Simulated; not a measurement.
K2S (anti-fluorite, space group No. 225) is relaxed with DFT-r²SCAN with PAW potentials. What lattice parameters of the conventional cell result?

a = 7.406 Å.

Is it a metal or does it have a gap at this level?

A gap of 2.75 eV, indirect.

Measured, for comparison: a (Å) 7.391 [temperature not stated; as given in Syrotyuk, Shved, Condensed Matter Physics (2015), arXiv:1510.06546] against 7.406. The calculation is for a static lattice.

Space group Fm-3m (anti-fluorite). The cell was relaxed with r²SCAN under the symmetry of its start; of distortions, only those at the zone centre were tested.

Potentials: the later of the program's two PAW sets.
